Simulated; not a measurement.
# N₂ (triplet): the correlation ladder at distance N1–N2 = 2.853 Å, 6-31G, part 2 of 3

Gaussian basis; 6-31G, core rule «outside noble gas», up to 2 orbitals frozen. Earlier steps stand in the parts before.

## Step 10: CASSCF and MRCISD+Q, 4 electrons in 4 orbitals

Contents of in.yaml:

```yaml
crystal:
  periodic: [false, false, false]
  atoms:
    - {symbol: N, position_ang: [0.000000, 0.000000, 0.000000]}
    - {symbol: N, position_ang: [0.000000, 0.000000, 2.853000]}
basis:
  gaussian: {orbitals: 6-31G}
magnetization: {spin_polarized: false, initial_magnetization: 2}
correlation: {method: fic_mrcisd_q, electrons: outside_noble_gas, active_space: {window: {electrons: 4, orbitals: 4}}}
```

On the command line:

```
$ dft run in.yaml --threads 1 --pin off --events-out ev --progress --plain --max-ram 2393MiB
```

What it wrote:

```text
Functional definition: HF
  name "HF"
  cite "Fock, Z. Phys. 61, 126 (1930) doi:10.1007/BF01340294"
  parent pbe
  exchange = exact_x
  correlation = 0
264 factors; integrals over basis functions are off by at most 1.9e-4 eV
mean field evaluation 1: about -2944.2848 eV, gradient 7.1e0 eV
mean field evaluation 2: about -2944.2843 eV, gradient 7.1e0 eV
mean field evaluation 4: about -2944.5961 eV, gradient 7.6e-1 eV
mean field evaluation 8: about -2944.5991 eV, gradient 6.2e-2 eV
mean field evaluation 16: about -2948.3444 eV, gradient 1.0e1 eV
mean field evaluation 32: about -2950.8023 eV, gradient 1.5e1 eV
mean field evaluation 64: about -2948.9033 eV, gradient 2.8e1 eV
mean field evaluation 96: about -2951.9393 eV, gradient 3.0e-1 eV
mean field evaluation 128: about -2952.1349 eV, gradient 1.2e-6 eV
mean field evaluation 160: about -2952.1301 eV, gradient 1.5e-1 eV
mean field evaluation 192: about -2952.1254 eV, gradient 2.2e-1 eV
mean field evaluation 224: about -2952.0793 eV, gradient 1.3e-1 eV
mean field evaluation 256: about -2952.0916 eV, gradient 2.8e-3 eV
mean field evaluation 288: about -2951.9009 eV, gradient 1.1e-2 eV
mean field evaluation 320: about -2952.0850 eV, gradient 2.6e-1 eV
mean field evaluation 352: about -2951.9698 eV, gradient 1.7e0 eV
mean field evaluation 384: about -2952.1349 eV, gradient 3.7e-2 eV
mean field evaluation 416: about -2952.1143 eV, gradient 1.7e-1 eV
mean field evaluation 448: about -2952.1226 eV, gradient 1.7e-2 eV
mean field evaluation 480: about -2951.9884 eV, gradient 1.4e-4 eV
mean field evaluation 512: about -2951.9935 eV, gradient 9.5e-2 eV
mean field evaluation 544: about -2947.7794 eV, gradient 2.7e-1 eV
mean field evaluation 576: about -2945.9413 eV, gradient 2.2e-1 eV
mean field evaluation 608: about -2951.7135 eV, gradient 8.9e-2 eV
mean field evaluation 640: about -2944.5991 eV, gradient 2.9e-6 eV
mean field -2952.13487223 eV, -108.4889555257 hartree, gradient 1.1e-6 eV, S^2 2.000000; 34 other end points of the search recorded, 0 dependent functions left out
reference -2951.89987756 eV, -108.4803196306 hartree; 8, 6 occupied and 10, 12 virtual orbitals, 264 factors
state -2955.82693112 eV, -108.6246361871 hartree
contracted CI cycle   1: correlation 0.00000000 eV, 0.0000000000 hartree, residual 1.26e1 eV
contracted CI cycle   2: correlation -2.47184013 eV, -0.0908384493 hartree, residual 1.89e0 eV
contracted CI cycle   3: correlation -2.54781774 eV, -0.0936305749 hartree, residual 5.02e-1 eV
contracted CI cycle   4: correlation -2.56144183 eV, -0.0941312509 hartree, residual 5.52e-1 eV
contracted CI cycle   5: correlation -2.58030291 eV, -0.0948243829 hartree, residual 7.06e-1 eV
contracted CI cycle   6: correlation -2.59684269 eV, -0.0954322085 hartree, residual 3.14e-1 eV
contracted CI cycle   7: correlation -2.59871761 eV, -0.0955011107 hartree, residual 1.02e-1 eV
contracted CI cycle   8: correlation -2.59893948 eV, -0.0955092644 hartree, residual 4.17e-2 eV
contracted CI cycle   9: correlation -2.59898431 eV, -0.0955109117 hartree, residual 2.60e-2 eV
contracted CI cycle  10: correlation -2.59899881 eV, -0.0955114447 hartree, residual 1.03e-2 eV
contracted CI cycle  11: correlation -2.59900147 eV, -0.0955115422 hartree, residual 4.95e-3 eV
contracted CI cycle  12: correlation -2.59900202 eV, -0.0955115626 hartree, residual 2.40e-3 eV
contracted CI cycle  13: correlation -2.59900215 eV, -0.0955115673 hartree, residual 8.39e-4 eV
contracted CI cycle  14: correlation -2.59900216 eV, -0.0955115679 hartree, residual 3.94e-4 eV
state -2955.82693112 eV, -108.6246361871 hartree; corrected -2958.66520152 eV, -108.7289407006 hartree
state -2952.65065603 eV, -108.5079102305 hartree
contracted CI cycle   1: correlation 0.00000000 eV, 0.0000000000 hartree, residual 1.28e1 eV
contracted CI cycle   2: correlation -2.54836050 eV, -0.0936505209 hartree, residual 1.93e0 eV
contracted CI cycle   3: correlation -2.63822856 eV, -0.0969531112 hartree, residual 8.08e-1 eV
contracted CI cycle   4: correlation -2.65921259 eV, -0.0977242601 hartree, residual 6.77e-1 eV
contracted CI cycle   5: correlation -2.69130360 eV, -0.0989035832 hartree, residual 9.27e-1 eV
contracted CI cycle   6: correlation -2.72847947 eV, -0.1002697712 hartree, residual 6.52e-1 eV
contracted CI cycle   7: correlation -2.74965528 eV, -0.1010479676 hartree, residual 7.07e-1 eV
contracted CI cycle   8: correlation -2.83818945 eV, -0.1043015384 hartree, residual 2.50e0 eV
contracted CI cycle   9: correlation -2.67088261 eV, -0.0981531255 hartree, residual 1.34e0 eV
contracted CI cycle  10: correlation -2.70438162 eV, -0.0993841913 hartree, residual 4.20e-1 eV
contracted CI cycle  11: correlation -2.70913195 eV, -0.0995587627 hartree, residual 1.87e-1 eV
contracted CI cycle  12: correlation -2.71009270 eV, -0.0995940699 hartree, residual 1.30e-1 eV
contracted CI cycle  13: correlation -2.71121179 eV, -0.0996351957 hartree, residual 2.05e-1 eV
contracted CI cycle  14: correlation -2.71329722 eV, -0.0997118336 hartree, residual 2.16e-1 eV
contracted CI cycle  15: correlation -2.71554103 eV, -0.0997942923 hartree, residual 2.51e-1 eV
contracted CI cycle  16: correlation -2.72828033 eV, -0.1002624529 hartree, residual 1.21e0 eV
contracted CI cycle  17: correlation -2.70988390 eV, -0.0995863965 hartree, residual 2.63e-1 eV
contracted CI cycle  18: correlation -2.71135405 eV, -0.0996404233 hartree, residual 1.07e-1 eV
contracted CI cycle  19: correlation -2.71167219 eV, -0.0996521150 hartree, residual 4.58e-2 eV
contracted CI cycle  20: correlation -2.71172175 eV, -0.0996539361 hartree, residual 2.25e-2 eV
contracted CI cycle  21: correlation -2.71174587 eV, -0.0996548226 hartree, residual 2.26e-2 eV
contracted CI cycle  22: correlation -2.71179106 eV, -0.0996564833 hartree, residual 4.13e-2 eV
contracted CI cycle  23: correlation -2.71262660 eV, -0.0996871889 hartree, residual 4.37e-1 eV
contracted CI cycle  24: correlation -2.71162947 eV, -0.0996505452 hartree, residual 4.57e-2 eV
contracted CI cycle  25: correlation -2.71168055 eV, -0.0996524223 hartree, residual 2.48e-2 eV
contracted CI cycle  26: correlation -2.71170438 eV, -0.0996532979 hartree, residual 1.88e-2 eV
contracted CI cycle  27: correlation -2.71171565 eV, -0.0996537120 hartree, residual 1.19e-2 eV
contracted CI cycle  28: correlation -2.71171983 eV, -0.0996538655 hartree, residual 7.21e-3 eV
contracted CI cycle  29: correlation -2.71172245 eV, -0.0996539620 hartree, residual 7.57e-3 eV
contracted CI cycle  30: correlation -2.71172650 eV, -0.0996541107 hartree, residual 1.17e-2 eV
contracted CI cycle  31: correlation -2.71173528 eV, -0.0996544335 hartree, residual 1.93e-2 eV
contracted CI cycle  32: correlation -2.71099127 eV, -0.0996270915 hartree, residual 8.83e-1 eV
contracted CI cycle  33: correlation -2.71171450 eV, -0.0996536698 hartree, residual 1.56e-2 eV
contracted CI cycle  34: correlation -2.71172076 eV, -0.0996538999 hartree, residual 7.74e-3 eV
contracted CI cycle  35: correlation -2.71172227 eV, -0.0996539552 hartree, residual 3.87e-3 eV
contracted CI cycle  36: correlation -2.71172288 eV, -0.0996539776 hartree, residual 3.04e-3 eV
contracted CI cycle  37: correlation -2.71172341 eV, -0.0996539971 hartree, residual 3.38e-3 eV
contracted CI cycle  38: correlation -2.71172394 eV, -0.0996540168 hartree, residual 3.50e-3 eV
contracted CI cycle  39: correlation -2.71172451 eV, -0.0996540377 hartree, residual 3.93e-3 eV
contracted CI cycle  40: correlation -2.71172785 eV, -0.0996541605 hartree, residual 2.03e-2 eV
contracted CI cycle  41: correlation -2.71172276 eV, -0.0996539732 hartree, residual 5.41e-3 eV
contracted CI cycle  42: correlation -2.71172325 eV, -0.0996539914 hartree, residual 1.77e-3 eV
contracted CI cycle  43: correlation -2.71172333 eV, -0.0996539942 hartree, residual 8.99e-4 eV
contracted CI cycle  44: correlation -2.71172335 eV, -0.0996539952 hartree, residual 7.16e-4 eV
contracted CI cycle  45: correlation -2.71172338 eV, -0.0996539962 hartree, residual 9.33e-4 eV
contracted CI cycle  46: correlation -2.71172344 eV, -0.0996539984 hartree, residual 1.26e-3 eV
contracted CI cycle  47: correlation -2.71172360 eV, -0.0996540042 hartree, residual 2.67e-3 eV
contracted CI cycle  48: correlation -2.71172302 eV, -0.0996539830 hartree, residual 5.09e-3 eV
contracted CI cycle  49: correlation -2.71172333 eV, -0.0996539945 hartree, residual 1.26e-3 eV
contracted CI cycle  50: correlation -2.71172337 eV, -0.0996539957 hartree, residual 5.04e-4 eV
state -2952.65065603 eV, -108.5079102305 hartree; corrected -2955.62248681 eV, -108.6171229972 hartree
state -2955.82693112 eV, -108.6246361871 hartree; corrected -2958.66520152 eV, -108.7289407006 hartree
state -2952.64205437 eV, -108.5075941255 hartree
contracted CI cycle   1: correlation 0.00000000 eV, 0.0000000000 hartree, residual 1.28e1 eV
contracted CI cycle   2: correlation -2.54874588 eV, -0.0936646834 hartree, residual 1.97e0 eV
contracted CI cycle   3: correlation -2.64071011 eV, -0.0970443067 hartree, residual 8.82e-1 eV
contracted CI cycle   4: correlation -2.66333819 eV, -0.0978758734 hartree, residual 6.84e-1 eV
contracted CI cycle   5: correlation -2.69913794 eV, -0.0991914899 hartree, residual 8.47e-1 eV
contracted CI cycle   6: correlation -2.73302847 eV, -0.1004369439 hartree, residual 7.31e-1 eV
contracted CI cycle   7: correlation -2.75317093 eV, -0.1011771654 hartree, residual 7.84e-1 eV
contracted CI cycle   8: correlation -2.81962350 eV, -0.1036192525 hartree, residual 1.72e0 eV
contracted CI cycle   9: correlation -2.65765971 eV, -0.0976671928 hartree, residual 1.76e0 eV
contracted CI cycle  10: correlation -2.70825130 eV, -0.0995263995 hartree, residual 5.60e-1 eV
contracted CI cycle  11: correlation -2.71511737 eV, -0.0997787228 hartree, residual 2.17e-1 eV
contracted CI cycle  12: correlation -2.71614800 eV, -0.0998165978 hartree, residual 1.02e-1 eV
contracted CI cycle  13: correlation -2.71661921 eV, -0.0998339145 hartree, residual 1.17e-1 eV
contracted CI cycle  14: correlation -2.71768205 eV, -0.0998729732 hartree, residual 1.85e-1 eV
contracted CI cycle  15: correlation -2.72082891 eV, -0.0999886182 hartree, residual 3.91e-1 eV
contracted CI cycle  16: correlation -2.70853813 eV, -0.0995369402 hartree, residual 7.57e-1 eV
contracted CI cycle  17: correlation -2.71517546 eV, -0.0997808578 hartree, residual 1.91e-1 eV
contracted CI cycle  18: correlation -2.71616695 eV, -0.0998172945 hartree, residual 1.09e-1 eV
contracted CI cycle  19: correlation -2.71653810 eV, -0.0998309340 hartree, residual 6.92e-2 eV
contracted CI cycle  20: correlation -2.71666421 eV, -0.0998355682 hartree, residual 3.75e-2 eV
contracted CI cycle  21: correlation -2.71674567 eV, -0.0998385621 hartree, residual 3.91e-2 eV
contracted CI cycle  22: correlation -2.71681524 eV, -0.0998411186 hartree, residual 3.96e-2 eV
contracted CI cycle  23: correlation -2.71689170 eV, -0.0998439284 hartree, residual 4.70e-2 eV
contracted CI cycle  24: correlation -2.71748280 eV, -0.0998656510 hartree, residual 2.81e-1 eV
contracted CI cycle  25: correlation -2.71661783 eV, -0.0998338637 hartree, residual 5.94e-2 eV
contracted CI cycle  26: correlation -2.71669965 eV, -0.0998368707 hartree, residual 2.68e-2 eV
contracted CI cycle  27: correlation -2.71672155 eV, -0.0998376755 hartree, residual 1.84e-2 eV
contracted CI cycle  28: correlation -2.71673271 eV, -0.0998380854 hartree, residual 1.41e-2 eV
contracted CI cycle  29: correlation -2.71673910 eV, -0.0998383206 hartree, residual 1.05e-2 eV
contracted CI cycle  30: correlation -2.71674398 eV, -0.0998384998 hartree, residual 1.08e-2 eV
contracted CI cycle  31: correlation -2.71675087 eV, -0.0998387529 hartree, residual 1.53e-2 eV
contracted CI cycle  32: correlation -2.71677995 eV, -0.0998398217 hartree, residual 4.16e-2 eV
contracted CI cycle  33: correlation -2.71669937 eV, -0.0998368606 hartree, residual 4.76e-2 eV
contracted CI cycle  34: correlation -2.71673144 eV, -0.0998380388 hartree, residual 1.58e-2 eV
contracted CI cycle  35: correlation -2.71673821 eV, -0.0998382876 hartree, residual 8.79e-3 eV
contracted CI cycle  36: correlation -2.71674047 eV, -0.0998383709 hartree, residual 5.58e-3 eV
contracted CI cycle  37: correlation -2.71674143 eV, -0.0998384061 hartree, residual 3.84e-3 eV
contracted CI cycle  38: correlation -2.71674206 eV, -0.0998384292 hartree, residual 3.86e-3 eV
contracted CI cycle  39: correlation -2.71674298 eV, -0.0998384630 hartree, residual 4.64e-3 eV
contracted CI cycle  40: correlation -2.71674387 eV, -0.0998384958 hartree, residual 4.49e-3 eV
contracted CI cycle  41: correlation -2.71674535 eV, -0.0998385501 hartree, residual 8.04e-3 eV
contracted CI cycle  42: correlation -2.71674054 eV, -0.0998383732 hartree, residual 1.10e-2 eV
contracted CI cycle  43: correlation -2.71674223 eV, -0.0998384354 hartree, residual 2.94e-3 eV
contracted CI cycle  44: correlation -2.71674241 eV, -0.0998384423 hartree, residual 1.31e-3 eV
contracted CI cycle  45: correlation -2.71674246 eV, -0.0998384438 hartree, residual 6.89e-4 eV
contracted CI cycle  46: correlation -2.71674247 eV, -0.0998384443 hartree, residual 5.41e-4 eV
contracted CI cycle  47: correlation -2.71674249 eV, -0.0998384452 hartree, residual 9.35e-4 eV
contracted CI cycle  48: correlation -2.71674266 eV, -0.0998384514 hartree, residual 4.08e-3 eV
contracted CI cycle  49: correlation -2.71674235 eV, -0.0998384397 hartree, residual 1.81e-3 eV
contracted CI cycle  50: correlation -2.71674242 eV, -0.0998384423 hartree, residual 9.03e-4 eV
contracted CI cycle  51: correlation -2.71674244 eV, -0.0998384433 hartree, residual 6.20e-4 eV
contracted CI cycle  52: correlation -2.71674246 eV, -0.0998384438 hartree, residual 3.56e-4 eV
contracted CI cycle  53: correlation -2.71674246 eV, -0.0998384439 hartree, residual 2.11e-4 eV
contracted CI cycle  54: correlation -2.71674246 eV, -0.0998384440 hartree, residual 1.60e-4 eV
state -2952.64205437 eV, -108.5075941255 hartree; corrected -2955.62508737 eV, -108.6172185661 hartree
state -2955.82693112 eV, -108.6246361871 hartree; corrected -2958.66520152 eV, -108.7289407006 hartree
state -2952.42320418 eV, -108.4995515293 hartree
contracted CI cycle   1: correlation 0.00000000 eV, 0.0000000000 hartree, residual 1.28e1 eV
contracted CI cycle   2: correlation -2.71472741 eV, -0.0997643921 hartree, residual 2.37e0 eV
contracted CI cycle   3: correlation -2.83438836 eV, -0.1041618509 hartree, residual 8.38e-1 eV
contracted CI cycle   4: correlation -2.85559677 eV, -0.1049412457 hartree, residual 6.76e-1 eV
contracted CI cycle   5: correlation -2.88615920 eV, -0.1060643943 hartree, residual 9.81e-1 eV
contracted CI cycle   6: correlation -2.92706947 eV, -0.1075678190 hartree, residual 7.70e-1 eV
contracted CI cycle   7: correlation -2.95099765 eV, -0.1084471634 hartree, residual 7.17e-1 eV
contracted CI cycle   8: correlation -3.01650934 eV, -0.1108546737 hartree, residual 2.09e0 eV
contracted CI cycle   9: correlation -2.86622963 eV, -0.1053319960 hartree, residual 1.52e0 eV
contracted CI cycle  10: correlation -2.90312733 eV, -0.1066879617 hartree, residual 4.63e-1 eV
contracted CI cycle  11: correlation -2.90893774 eV, -0.1069014902 hartree, residual 2.06e-1 eV
contracted CI cycle  12: correlation -2.91016978 eV, -0.1069467669 hartree, residual 1.37e-1 eV
contracted CI cycle  13: correlation -2.91140410 eV, -0.1069921273 hartree, residual 1.96e-1 eV
contracted CI cycle  14: correlation -2.91305475 eV, -0.1070527875 hartree, residual 1.73e-1 eV
contracted CI cycle  15: correlation -2.91385113 eV, -0.1070820539 hartree, residual 1.21e-1 eV
contracted CI cycle  16: correlation -2.91502875 eV, -0.1071253305 hartree, residual 2.24e-1 eV
contracted CI cycle  17: correlation -2.90845904 eV, -0.1068838982 hartree, residual 5.61e-1 eV
contracted CI cycle  18: correlation -2.91207344 eV, -0.1070167250 hartree, residual 1.49e-1 eV
contracted CI cycle  19: correlation -2.91258791 eV, -0.1070356313 hartree, residual 6.15e-2 eV
contracted CI cycle  20: correlation -2.91267657 eV, -0.1070388898 hartree, residual 3.36e-2 eV
contracted CI cycle  21: correlation -2.91271403 eV, -0.1070402662 hartree, residual 2.57e-2 eV
contracted CI cycle  22: correlation -2.91274049 eV, -0.1070412386 hartree, residual 2.27e-2 eV
contracted CI cycle  23: correlation -2.91276732 eV, -0.1070422248 hartree, residual 2.69e-2 eV
contracted CI cycle  24: correlation -2.91282899 eV, -0.1070444911 hartree, residual 4.54e-2 eV
contracted CI cycle  25: correlation -2.91313372 eV, -0.1070556894 hartree, residual 1.46e-1 eV
contracted CI cycle  26: correlation -2.91260143 eV, -0.1070361284 hartree, residual 7.82e-2 eV
contracted CI cycle  27: correlation -2.91271796 eV, -0.1070404108 hartree, residual 3.45e-2 eV
contracted CI cycle  28: correlation -2.91275100 eV, -0.1070416249 hartree, residual 2.30e-2 eV
contracted CI cycle  29: correlation -2.91276812 eV, -0.1070422540 hartree, residual 1.57e-2 eV
contracted CI cycle  30: correlation -2.91277525 eV, -0.1070425160 hartree, residual 9.46e-3 eV
contracted CI cycle  31: correlation -2.91277805 eV, -0.1070426188 hartree, residual 7.06e-3 eV
contracted CI cycle  32: correlation -2.91278059 eV, -0.1070427124 hartree, residual 7.41e-3 eV
contracted CI cycle  33: correlation -2.91278292 eV, -0.1070427980 hartree, residual 6.38e-3 eV
contracted CI cycle  34: correlation -2.91278506 eV, -0.1070428764 hartree, residual 8.47e-3 eV
contracted CI cycle  35: correlation -2.91281922 eV, -0.1070441318 hartree, residual 1.03e-1 eV
contracted CI cycle  36: correlation -2.91277887 eV, -0.1070426492 hartree, residual 8.41e-3 eV
contracted CI cycle  37: correlation -2.91278025 eV, -0.1070426999 hartree, residual 3.26e-3 eV
contracted CI cycle  38: correlation -2.91278050 eV, -0.1070427091 hartree, residual 1.59e-3 eV
contracted CI cycle  39: correlation -2.91278059 eV, -0.1070427123 hartree, residual 1.21e-3 eV
contracted CI cycle  40: correlation -2.91278067 eV, -0.1070427152 hartree, residual 1.35e-3 eV
contracted CI cycle  41: correlation -2.91278077 eV, -0.1070427190 hartree, residual 1.75e-3 eV
contracted CI cycle  42: correlation -2.91278107 eV, -0.1070427300 hartree, residual 3.85e-3 eV
contracted CI cycle  43: correlation -2.91277940 eV, -0.1070426687 hartree, residual 9.60e-3 eV
contracted CI cycle  44: correlation -2.91278036 eV, -0.1070427039 hartree, residual 2.36e-3 eV
contracted CI cycle  45: correlation -2.91278053 eV, -0.1070427101 hartree, residual 1.53e-3 eV
contracted CI cycle  46: correlation -2.91278060 eV, -0.1070427126 hartree, residual 8.87e-4 eV
contracted CI cycle  47: correlation -2.91278063 eV, -0.1070427138 hartree, residual 7.98e-4 eV
contracted CI cycle  48: correlation -2.91278068 eV, -0.1070427155 hartree, residual 1.38e-3 eV
contracted CI cycle  49: correlation -2.91278225 eV, -0.1070427735 hartree, residual 2.53e-2 eV
contracted CI cycle  50: correlation -2.91278046 eV, -0.1070427074 hartree, residual 1.63e-3 eV
contracted CI cycle  51: correlation -2.91278051 eV, -0.1070427095 hartree, residual 7.78e-4 eV
contracted CI cycle  52: correlation -2.91278054 eV, -0.1070427103 hartree, residual 6.61e-4 eV
contracted CI cycle  53: correlation -2.91278055 eV, -0.1070427109 hartree, residual 4.94e-4 eV
contracted CI cycle  54: correlation -2.91278056 eV, -0.1070427112 hartree, residual 3.91e-4 eV
contracted CI cycle  55: correlation -2.91278057 eV, -0.1070427115 hartree, residual 5.52e-4 eV
contracted CI cycle  56: correlation -2.91278061 eV, -0.1070427131 hartree, residual 1.96e-3 eV
contracted CI cycle  57: correlation -2.91278052 eV, -0.1070427099 hartree, residual 9.45e-4 eV
contracted CI cycle  58: correlation -2.91278054 eV, -0.1070427105 hartree, residual 3.55e-4 eV
contracted CI cycle  59: correlation -2.91278054 eV, -0.1070427106 hartree, residual 2.05e-4 eV
contracted CI cycle  60: correlation -2.91278054 eV, -0.1070427106 hartree, residual 1.54e-4 eV
contracted CI cycle  61: correlation -2.91278055 eV, -0.1070427107 hartree, residual 2.32e-4 eV
contracted CI cycle  62: correlation -2.91278057 eV, -0.1070427116 hartree, residual 2.50e-3 eV
contracted CI cycle  63: correlation -2.91278054 eV, -0.1070427104 hartree, residual 2.89e-4 eV
contracted CI cycle  64: correlation -2.91278054 eV, -0.1070427105 hartree, residual 1.29e-4 eV
state -2952.42320418 eV, -108.4995515293 hartree; corrected -2955.64686313 eV, -108.6180188106 hartree
state -2955.82693112 eV, -108.6246361871 hartree; corrected -2958.66520152 eV, -108.7289407006 hartree
2 active orbitals were swapped for others, from the solution at -2952.65031030 eV, -108.5078975252 hartree to that at -2955.82693109 eV, -108.6246361861 hartree; typed "places" are swapped only where nearly empty or full, and so, without "given_window_search", are "orbital_numbers", "shells" and a window whose orbitals a file names under [Active]
Total energy: -2958.66520152 eV, -108.7289407006 hartree
```

It took 4.3 s on 1 thread of Arm Neoverse V1, shared host.

From the report: 20 determinants; active occupations 1.17, 1.00, 1.00, 0.83.

## Step 11: CASSCF and NEVPT2, 4 electrons in 4 orbitals

Contents of in.yaml:

```yaml
crystal:
  periodic: [false, false, false]
  atoms:
    - {symbol: N, position_ang: [0.000000, 0.000000, 0.000000]}
    - {symbol: N, position_ang: [0.000000, 0.000000, 2.853000]}
basis:
  gaussian: {orbitals: 6-31G}
magnetization: {spin_polarized: false, initial_magnetization: 2}
correlation: {method: sc_nevpt2, electrons: outside_noble_gas, active_space: {window: {electrons: 4, orbitals: 4}}}
```

Launched as before.

What it wrote, shortened:

```text
Functional definition: HF
  name "HF"
  cite "Fock, Z. Phys. 61, 126 (1930) doi:10.1007/BF01340294"
  parent pbe
[...]
264 factors; integrals over basis functions are off by at most 1.9e-4 eV
[...]
mean field -2952.13487223 eV, -108.4889555257 hartree, gradient 1.1e-6 eV, S^2 2.000000; 34 other end points of the search recorded, 0 dependent functions left out
[...]
state -2952.64205437 eV, -108.5075941255 hartree; corrected -2954.66101615 eV, -108.5817896025 hartree
state -2955.82693112 eV, -108.6246361871 hartree; corrected -2957.74059159 eV, -108.6949619124 hartree
state -2952.42320418 eV, -108.4995515293 hartree
state -2952.42320418 eV, -108.4995515293 hartree; corrected -2954.57494165 eV, -108.5786264230 hartree
state -2955.82693112 eV, -108.6246361871 hartree; corrected -2957.74059159 eV, -108.6949619124 hartree
[...]
Total energy: -2957.74059159 eV, -108.6949619124 hartree
```

Run time: 2.6 s. Hardware: 1 thread of Arm Neoverse V1, shared host.

From the report: 20 determinants; active occupations 1.17, 1.00, 1.00, 0.83.

[end of part 2 of 3]
